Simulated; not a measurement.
In the unnamed program at the PBE+D3(BJ) level (PAW), HfS₂ in the CdI2 type structure (P-3m1) relaxes to a = 3.606 Å, c = 5.768 Å. Hf has 6 nearest neighbours from 2.54 Å (octahedral); S has 3 nearest neighbours from 2.54 Å (trigonal pyramidal). Its formation energy from the elements is -156 kJ/mol of atoms, with no fitted shifts.

The Kohn–Sham gap is 0.85 eV (indirect). HSE06 on the same cell gives 1.65 eV. Gap from PBE+D3(BJ) with spin–orbit coupling: 0.83 eV. The electron mass is 0.25, 0.94, 2.8 mₑ (principal values).

An equation-of-state fit gives a bulk modulus of 31.0 GPa. The relaxed-ion elastic constants in GPa are C11 = 144, C12 = 26.1, C13 = 8.0, C14 = -3.5, C33 = 43.1, C44 = 12.0. The elastic constants imply a Debye temperature near 252 K. Perturbation theory gives ε∞ = 10.7 (xx = yy), 5.79 (zz). Letting the ions move raises it to ε0 = 42.5 (xx = yy), 6.48 (zz). Born charges are Hf +5.13, S -2.57 e. The phonon dispersion is stable (no imaginary branch). Without the LO–TO term the highest mode at Γ lies at 331 cm^-1. Bader charges are Hf +2.12, S -1.06 e.

Measured, for comparison: gap (eV) 1.80 [fundamental, indirect; temperature not stated; as given in Miłosz Rybak, Tomasz Woźniak, Magdalena Birowska et al., Nanomaterials (2022), arXiv:2210.12074] against 0.85 (0.83 with spin–orbit coupling); HSE06 1.65; a (Å) 3.635 [temperature not stated; as given in Torbjörn Björkman, The Journal of Chemical Physics (2014), arXiv:1406.2436] against 3.606; c (Å) 5.830 [temperature not stated; as given in Torbjörn Björkman, The Journal of Chemical Physics (2014), arXiv:1406.2436] against 5.768. The calculation is for a static lattice.

The PBE+D3(BJ) relaxation kept the symmetry of its start. The run is not spin-polarised. The references are the lowest solids computed at this level, not always the standard phases. Scalar-relativistic: spin–orbit coupling is off unless named, which matters more the heavier the elements.

Potentials: the later of the program's two PAW sets.
